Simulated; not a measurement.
# AlMgH (singlet): correlated methods under varied settings at distance Al1–Mg2 = 7.697 Å

What do other methods and options give for AlMgH (singlet) at this geometry, and how long do they take?

Computed with an electronic-structure code, Gaussian basis. Level: the settings change from run to run.

15 further runs of the same task are left out: 1 for a mislabelled method, 8 that didn't finish, 6 set aside as unsound or not needed.

## (1) The system

The geometry derives from a PBE0/def2-TZVP stationary point (not a proven minimum). One bond is set to the value named and the two fragments are kept rigid.

3 atoms, charge 0, spin multiplicity 1.

Atoms are counted from 1 here; the program's logs count them from 0.

Bond lengths: Al1–H3 1.697 Å.

## (2) CCSDT(Q) on RHF/6-31G

The input, in.yaml:

```yaml
crystal:
  periodic: [false, false, false]
  atoms:
    - {symbol: Al, position_ang: [0.000000, -0.567425, 2.794765]}
    - {symbol: Mg, position_ang: [0.000000, -0.416315, -4.900752]}
    - {symbol: H, position_ang: [0.000000, 0.983740, 2.105987]}
basis:
  gaussian: {orbitals: 6-31G}
magnetization: {spin_polarized: false}
correlation: {method: ccsdt_q, electrons: outside_noble_gas}
accuracy: high
```

Launch:

```
$ dft run in.yaml --threads 1 --pin off --events-out ev --progress --plain --max-ram 2393MiB
```

Standard output:

```text
Functional definition: HF
  name "HF"
  cite "Fock, Z. Phys. 61, 126 (1930) doi:10.1007/BF01340294"
  parent pbe
  exchange = exact_x
  correlation = 0
554 factors; integrals over basis functions are off by at most 2.0e-8 eV
mean field evaluation 1: about -12027.8007 eV, gradient 5.3e0 eV
mean field evaluation 2: about -12027.8011 eV, gradient 5.3e0 eV
mean field evaluation 4: about -12028.0269 eV, gradient 3.0e-1 eV
mean field evaluation 8: about -12028.0274 eV, gradient 1.5e-8 eV
mean field evaluation 16: about -12028.0274 eV, gradient 8.9e-8 eV
mean field -12028.02743208 eV, -442.0218552390 hartree, gradient 8.9e-8 eV, S^2 0.000000; 0 other end points of the search recorded, 0 dependent functions left out
10 core orbitals not correlated: weight in the atoms' cores, before any rotation towards them, 1.000 or more for the frozen orbitals, at most 0.000 for the correlated occupied ones
reference -12028.02743208 eV, -442.0218552390 hartree; 3, 3 occupied and 15, 15 virtual orbitals, 554 factors
second order -1.29370903 eV of doubles, -0.00000000 eV of singles
cycle   1  -1.78421317 eV  change   -4.9e-1 eV  update   9.7e-2
cycle   2  -2.16001778 eV  change   -3.8e-1 eV  update   4.6e-2
cycle   3  -2.15552921 eV  change    4.5e-3 eV  update   5.8e-3
cycle   4  -2.16347577 eV  change   -7.9e-3 eV  update   1.7e-3
cycle   5  -2.16178142 eV  change    1.7e-3 eV  update   4.6e-4
cycle   6  -2.16161351 eV  change    1.7e-4 eV  update   1.0e-4
cycle   7  -2.16170136 eV  change   -8.8e-5 eV  update   4.5e-5
cycle   8  -2.16174390 eV  change   -4.3e-5 eV  update   2.1e-5
cycle   9  -2.16171693 eV  change    2.7e-5 eV  update   9.4e-6
cycle  10  -2.16171981 eV  change   -2.9e-6 eV  update   2.8e-6
cycle  11  -2.16171956 eV  change    2.6e-7 eV  update   9.9e-7
cycle  12  -2.16171998 eV  change   -4.2e-7 eV  update   4.2e-7
cycle  13  -2.16172003 eV  change   -5.0e-8 eV  update   1.4e-7
cycle  14  -2.16171998 eV  change    4.2e-8 eV  update   4.8e-8
cycle  15  -2.16171998 eV  change    3.7e-9 eV  update   2.4e-8
cycle  16  -2.16171991 eV  change    6.8e-8 eV  update   9.7e-8
cycle  17  -2.16171984 eV  change    7.5e-8 eV  update   4.6e-8
cycle  18  -2.16171982 eV  change    1.8e-8 eV  update   1.2e-8
cycle  19  -2.16171982 eV  change    1.4e-9 eV  update   4.9e-9
cycle  20  -2.16171982 eV  change   -1.5e-9 eV  update   2.8e-9
cycle  21  -2.16171982 eV  change   -1.7e-9 eV  update   1.7e-9
cycle  22  -2.16171982 eV  change  -1.1e-10 eV  update  6.6e-10
perturbative correction -0.00106182 eV, -0.0000390213 hartree
Total energy: -12030.19021372 eV, -442.1013359984 hartree
```

Wall time 0.66 s (1 thread of Intel Xeon Platinum 8488C, shared host).

From the report: correlation -2.1628 eV; T1 0.014; largest double amplitude 0.12.

## (3) CCSDT(Q)/B on RHF/cc-pVDZ

in.yaml, as its differences from that of step 2:

```diff
@@ -7,5 +7,4 @@
 basis:
-  gaussian: {orbitals: 6-31G}
+  gaussian: {orbitals: cc-pVDZ}
 magnetization: {spin_polarized: false}
-correlation: {method: ccsdt_q, electrons: outside_noble_gas}
-accuracy: high
+correlation: {method: ccsdt_q_b, electrons: outside_noble_gas}
```

Launched as before.

Standard output:

```text
Functional definition: HF
  name "HF"
  cite "Fock, Z. Phys. 61, 126 (1930) doi:10.1007/BF01340294"
  parent pbe
  exchange = exact_x
  correlation = 0
701 factors; integrals over basis functions are off by at most 1.6e-7 eV
mean field evaluation 1: about -12028.8258 eV, gradient 6.3e0 eV
mean field evaluation 2: about -12028.8264 eV, gradient 6.3e0 eV
mean field evaluation 4: about -12029.1188 eV, gradient 3.5e-1 eV
mean field evaluation 8: about -12029.1200 eV, gradient 1.7e-4 eV
mean field evaluation 16: about -12029.1200 eV, gradient 1.1e-6 eV
mean field -12029.11999426 eV, -442.0620061588 hartree, gradient 1.1e-6 eV, S^2 0.000000; 0 other end points of the search recorded, 0 dependent functions left out; unrestricted orbitals would lower it
10 core orbitals not correlated: weight in the atoms' cores, before any rotation towards them, 1.000 or more for the frozen orbitals, at most 0.000 for the correlated occupied ones
reference -12029.11999426 eV, -442.0620061588 hartree; 3, 3 occupied and 28, 28 virtual orbitals, 701 factors
second order -1.99023397 eV of doubles, -0.00000000 eV of singles
cycle   1  -2.54956145 eV  change   -5.6e-1 eV  update   9.3e-2
cycle   2  -2.91945364 eV  change   -3.7e-1 eV  update   4.4e-2
cycle   3  -2.93494188 eV  change   -1.5e-2 eV  update   8.6e-3
cycle   4  -2.93894559 eV  change   -4.0e-3 eV  update   2.2e-3
cycle   5  -2.93777929 eV  change    1.2e-3 eV  update   7.8e-4
cycle   6  -2.93762574 eV  change    1.5e-4 eV  update   2.8e-4
cycle   7  -2.93785537 eV  change   -2.3e-4 eV  update   1.0e-4
cycle   8  -2.93793953 eV  change   -8.4e-5 eV  update   5.6e-5
cycle   9  -2.93787290 eV  change    6.7e-5 eV  update   2.1e-5
cycle  10  -2.93787719 eV  change   -4.3e-6 eV  update   7.4e-6
cycle  11  -2.93787159 eV  change    5.6e-6 eV  update   3.1e-6
cycle  12  -2.93787247 eV  change   -8.8e-7 eV  update   1.2e-6
cycle  13  -2.93787287 eV  change   -4.0e-7 eV  update   3.1e-7
perturbative correction -0.00083510 eV, -0.0000306894 hartree
Total energy: -12032.05870224 eV, -442.1700016850 hartree
```

Run time: 1.3 s. Hardware: 1 thread of Intel Xeon Platinum 8488C, shared host.

From the report: correlation -2.9387 eV; T1 0.013; largest double amplitude 0.12.

## (4) CCSDT(Q)/B on UHF/6-31G

in.yaml, as its differences from that of step 3:

```diff
@@ -7,4 +7,5 @@
 basis:
-  gaussian: {orbitals: cc-pVDZ}
-magnetization: {spin_polarized: false}
+  gaussian: {orbitals: 6-31G}
+magnetization: {spin_polarized: true, initial_magnetization: 0}
+hamiltonian: {pseudopotentials: {relativity: scalar}}
 correlation: {method: ccsdt_q_b, electrons: outside_noble_gas}
```

Launched as before.

Standard output:

```text
Functional definition: HF
  name "HF"
  cite "Fock, Z. Phys. 61, 126 (1930) doi:10.1007/BF01340294"
  parent pbe
  exchange = exact_x
  correlation = 0
527 factors; integrals over basis functions are off by at most 1.7e-7 eV
mean field evaluation 1: about -12046.2376 eV, gradient 3.8e0 eV
mean field evaluation 2: about -12046.2380 eV, gradient 3.8e0 eV
mean field evaluation 4: about -12046.4641 eV, gradient 2.1e-1 eV
mean field evaluation 8: about -12046.4646 eV, gradient 9.8e-7 eV
mean field evaluation 16: about -12046.4646 eV, gradient 4.1e-3 eV
mean field evaluation 32: about -12045.8907 eV, gradient 2.8e0 eV
mean field evaluation 64: about -12046.4645 eV, gradient 2.1e-2 eV
mean field evaluation 96: about -12044.5600 eV, gradient 3.6e-4 eV
mean field evaluation 128: about -12043.4093 eV, gradient 2.4e-4 eV
mean field evaluation 160: about -12043.4175 eV, gradient 1.4e-4 eV
mean field evaluation 192: about -12043.3137 eV, gradient 6.8e-1 eV
mean field -12046.46464670 eV, -442.6994103792 hartree, gradient 2.6e-6 eV, S^2 0.000000; 15 other end points of the search recorded, 0 dependent functions left out
determinant -12046.46464670 eV, -442.6994103792 hartree, with singles and doubles -12048.61525765 eV, -442.7784438737 hartree
determinant -12044.56073666 eV, -442.6294429756 hartree, with singles and doubles -12046.55713735 eV, -442.7028093481 hartree
determinant -12044.56004843 eV, -442.6294176836 hartree, with singles and doubles -12046.55658143 eV, -442.7027889180 hartree
determinant -12043.41929509 eV, -442.5874957718 hartree, with singles and doubles -12044.25114838 eV, -442.6180658165 hartree
determinant -12043.41750441 eV, -442.5874299656 hartree, with singles and doubles -12044.24921196 eV, -442.6179946541 hartree
determinant -12043.41163386 eV, -442.5872142266 hartree, with singles and doubles -12044.24294481 eV, -442.6177643407 hartree
determinant -12043.40928446 eV, -442.5871278877 hartree, with singles and doubles -12044.24235011 eV, -442.6177424860 hartree
determinant -12043.27912825 eV, -442.5823447354 hartree, with singles and doubles -12045.90902116 eV, -442.6789915172 hartree
determinant -12043.27324156 eV, -442.5821284036 hartree, with singles and doubles -12045.86463618 eV, -442.6773603993 hartree
10 core orbitals not correlated: weight in the atoms' cores, before any rotation towards them, 1.000 or more for the frozen orbitals, at most 0.000 for the correlated occupied ones
reference -12046.46464670 eV, -442.6994103792 hartree; 3, 3 occupied and 15, 15 virtual orbitals, 527 factors
second order -1.29432833 eV of doubles, -0.00000000 eV of singles
cycle   1  -1.78478559 eV  change   -4.9e-1 eV  update   9.7e-2
cycle   2  -2.15949880 eV  change   -3.7e-1 eV  update   4.6e-2
cycle   3  -2.15555414 eV  change    3.9e-3 eV  update   5.8e-3
cycle   4  -2.16338079 eV  change   -7.8e-3 eV  update   1.7e-3
cycle   5  -2.16168145 eV  change    1.7e-3 eV  update   4.6e-4
cycle   6  -2.16152407 eV  change    1.6e-4 eV  update   9.9e-5
cycle   7  -2.16161378 eV  change   -9.0e-5 eV  update   4.4e-5
cycle   8  -2.16165432 eV  change   -4.1e-5 eV  update   2.0e-5
cycle   9  -2.16162736 eV  change    2.7e-5 eV  update   9.2e-6
cycle  10  -2.16163025 eV  change   -2.9e-6 eV  update   2.8e-6
cycle  11  -2.16162996 eV  change    2.9e-7 eV  update   1.0e-6
cycle  12  -2.16163034 eV  change   -3.8e-7 eV  update   4.2e-7
perturbative correction -0.00106366 eV, -0.0000390886 hartree
Total energy: -12048.62734070 eV, -442.7788879178 hartree
Relativity: scalar
```

Wall time 2.9 s (1 thread of Intel Xeon Platinum 8488C, shared host).

From the report: ⟨S²⟩ of the determinant 0.000 (pure singlet: 0.00); correlation -2.1627 eV; T1 0.014; largest double amplitude 0.12.

## (5) BCCD/6-31G

in.yaml, as its differences from that of step 4:

```diff
@@ -9,3 +9,3 @@
 magnetization: {spin_polarized: true, initial_magnetization: 0}
-hamiltonian: {pseudopotentials: {relativity: scalar}}
-correlation: {method: ccsdt_q_b, electrons: outside_noble_gas}
+hamiltonian: {xc: {name: r2SCAN}}
+correlation: {method: bccd, electrons: valence}
```

Same command.

Standard output:

```text
Functional definition: r2SCAN
  name "r2SCAN"
  cite "Furness, Kaplan, Ning, Perdew & Sun, J. Phys. Chem. Lett. 11, 8208 (2020) doi:10.1021/acs.jpclett.0c02405"
  cite "Furness, Kaplan, Ning, Perdew & Sun, J. Phys. Chem. Lett. 11, 9248 (2020) doi:10.1021/acs.jpclett.0c03077"
  parent r2scan
  parameter k0 = 0.174
  parameter k1 = 0.065
  parameter a1 = 4.9479
  exchange = r2scan_x(k0 = k0, k1 = k1, a1 = a1)
  correlation = r2scan_c
302 factors; integrals over basis functions are off by at most 2.1e-4 eV
mean field evaluation 1: about -12052.4903 eV, gradient 5.9e0 eV
mean field evaluation 2: about -12052.4880 eV, gradient 5.9e0 eV
mean field evaluation 4: about -12052.8164 eV, gradient 4.4e-1 eV
mean field evaluation 8: about -12052.8189 eV, gradient 1.1e-3 eV
mean field evaluation 16: about -12052.6732 eV, gradient 1.2e0 eV
mean field evaluation 32: about -12052.8148 eV, gradient 1.4e-1 eV
mean field -12052.81890003 eV, -442.9329248819 hartree, gradient 4.3e-6 eV, S^2 0.000000; 6 other end points of the search recorded, 0 dependent functions left out
6 core orbitals not correlated, not the lowest: weight in the atoms' cores, before any rotation towards them, 1.000 or more for the frozen orbitals, at most 0.000 for the correlated occupied ones
reference -12027.91026778 eV, -442.0175495305 hartree; 7, 7 occupied and 15, 15 virtual orbitals, 302 factors
second order -1.42798234 eV of doubles, -0.07275637 eV of singles
cycle   1  -1.96466222 eV  change   -4.7e-1 eV  update   9.4e-2
cycle   2  -2.30949788 eV  change   -3.4e-1 eV  update   4.4e-2
cycle   3  -2.30945135 eV  change    4.7e-5 eV  update   5.7e-3
cycle   4  -2.31350328 eV  change   -4.1e-3 eV  update   1.6e-3
cycle   5  -2.31340666 eV  change    9.7e-5 eV  update   5.5e-4
cycle   6  -2.31311413 eV  change    2.9e-4 eV  update   1.1e-4
cycle   7  -2.31317766 eV  change   -6.4e-5 eV  update   4.0e-5
cycle   8  -2.31321545 eV  change   -3.8e-5 eV  update   1.7e-5
cycle   9  -2.31319604 eV  change    1.9e-5 eV  update   5.5e-6
cycle  10  -2.31319558 eV  change    4.6e-7 eV  update   1.5e-6
Total energy: -12030.22346336 eV, -442.1025579001 hartree
```

Run time: 3.5 s. Hardware: 1 thread of Intel Xeon Platinum 8488C, shared host.

From the report: ⟨S²⟩ of the determinant 0.000 (pure singlet: 0.00); correlation -2.3132 eV; largest double amplitude 0.12.

## (6) BCCD(T) on UHF/aug-cc-pVDZ

in.yaml, as its differences from that of step 5:

```diff
@@ -7,5 +7,4 @@
 basis:
-  gaussian: {orbitals: 6-31G}
+  gaussian: {orbitals: aug-cc-pVDZ, fitting: {mean_field: def2-universal-jkfit}}
 magnetization: {spin_polarized: true, initial_magnetization: 0}
-hamiltonian: {xc: {name: r2SCAN}}
-correlation: {method: bccd, electrons: valence}
+correlation: {method: bccd_t, electrons: outside_noble_gas}
```

Same command.

Standard output:

```text
Functional definition: HF
  name "HF"
  cite "Fock, Z. Phys. 61, 126 (1930) doi:10.1007/BF01340294"
  parent pbe
  exchange = exact_x
  correlation = 0
258 factors; integrals over basis functions are off by at most 4.7e-1 eV
mean field evaluation 1: about -12028.7682 eV, gradient 4.8e0 eV
mean field evaluation 2: about -12029.0990 eV, gradient 1.3e0 eV
mean field evaluation 4: about -12029.1334 eV, gradient 4.7e-2 eV
mean field evaluation 8: about -12029.1407 eV, gradient 3.0e-1 eV
mean field evaluation 16: about -12029.1428 eV, gradient 1.0e-4 eV
mean field evaluation 32: about -12029.1335 eV, gradient 2.6e-6 eV
mean field evaluation 64: about -12029.1428 eV, gradient 1.2e-3 eV
mean field evaluation 96: about -12027.1970 eV, gradient 2.8e-2 eV
mean field evaluation 128: about -12025.7100 eV, gradient 1.6e0 eV
mean field evaluation 160: about -12027.1971 eV, gradient 3.7e-3 eV
mean field evaluation 192: about -12026.0157 eV, gradient 1.1e-2 eV
mean field evaluation 224: about -12027.2527 eV, gradient 1.0e0 eV
mean field -12029.14282037 eV, -442.0628450027 hartree, gradient 2.4e-10 eV, S^2 0.139063; 15 other end points of the search recorded, 0 dependent functions left out
determinant -12029.14282037 eV, -442.0628450027 hartree, with singles and doubles -12032.13280446 eV, -442.1727248915 hartree
determinant -12027.19716197 eV, -441.9913433755 hartree, with singles and doubles -12029.85746384 eV, -442.0891076658 hartree
determinant -12027.19708396 eV, -441.9913405087 hartree, with singles and doubles -12029.85483254 eV, -442.0890109673 hartree
determinant -12026.03066309 eV, -441.9484753323 hartree, with singles and doubles -12029.48901136 eV, -442.0755672868 hartree
determinant -12026.02384851 eV, -441.9482249009 hartree, with singles and doubles -12029.49227858 eV, -442.0756873553 hartree
determinant -12026.02373695 eV, -441.9482208011 hartree, with singles and doubles -12029.49286211 eV, -442.0757087993 hartree
determinant -12026.02089465 eV, -441.9481163486 hartree, with singles and doubles -12029.41162218 eV, -442.0727232871 hartree
determinant -12026.01395414 eV, -441.9478612895 hartree, with singles and doubles -12029.49201956 eV, -442.0756778364 hartree
10 core orbitals not correlated: weight in the atoms' cores, before any rotation towards them, 1.000 or more for the frozen orbitals, at most 0.000 for the correlated occupied ones
reference -12029.14282037 eV, -442.0628450027 hartree; 3, 3 occupied and 50, 50 virtual orbitals, 258 factors
second order -1.96712485 eV of doubles, -0.00000000 eV of singles
cycle   1  -2.99435684 eV  change   -6.6e-2 eV  update   2.7e-2
cycle   2  -2.97917168 eV  change    1.5e-2 eV  update   1.1e-2
cycle   3  -2.97756215 eV  change    1.6e-3 eV  update   6.1e-3
cycle   4  -2.97704112 eV  change    5.2e-4 eV  update   3.7e-3
cycle   5  -2.97604985 eV  change    9.9e-4 eV  update   2.0e-3
cycle   6  -2.97584497 eV  change    2.0e-4 eV  update   9.0e-4
cycle   7  -2.97594660 eV  change   -1.0e-4 eV  update   4.4e-4
cycle   8  -2.97603039 eV  change   -8.4e-5 eV  update   1.8e-4
cycle   9  -2.97603306 eV  change   -2.7e-6 eV  update   7.5e-5
cycle  10  -2.97602084 eV  change    1.2e-5 eV  update   2.7e-5
cycle  11  -2.97601675 eV  change    4.1e-6 eV  update   1.1e-5
cycle  12  -2.97601563 eV  change    1.1e-6 eV  update   4.7e-6
perturbative correction -0.03267234 eV, -0.0012006864 hartree
Total energy: -12032.15150834 eV, -442.1734122464 hartree
```

Wall time 7 s (1 thread of Intel Xeon Platinum 8488C, shared host).

From the report: ⟨S²⟩ of the determinant 0.139 (pure singlet: 0.00); correlation -3.0087 eV; largest double amplitude 0.09.

## (7) All runs side by side

Where basis and cores are those of an earlier FCI/6-31G run (-12030.1907 eV), and the state is the same kind, the miss against it is given.

```
                                   level         correlated  functions  energy (eV)  from FCI (meV)    time
                   CCSDT(Q) on RHF/6-31G  outside noble gas         28  -12030.1902             0.5  0.66 s
               CCSDT(Q)/B on RHF/cc-pVDZ  outside noble gas         41  -12032.0587                   1.3 s
CCSDT(Q)/B on UHF/6-31G (relativity set)  outside noble gas         28  -12048.6273                   2.9 s
         BCCD/6-31G (on r2SCAN orbitals)            valence         28  -12030.2235                   3.5 s
              BCCD(T) on UHF/aug-cc-pVDZ  outside noble gas         63  -12032.1515                     7 s
```

## (8) Summary of results

```
quantity                            value
    runs                                5
quickest    CCSDT(Q) on RHF/6-31G, 0.66 s
 slowest  BCCD(T) on UHF/aug-cc-pVDZ, 7 s
```

Total energies in different bases, with other cores or another treatment of relativity can't be set against each other. BCCD(T) on UHF/aug-cc-pVDZ took 11 times as long as CCSDT(Q) on RHF/6-31G; the jobs differ in more than the method.
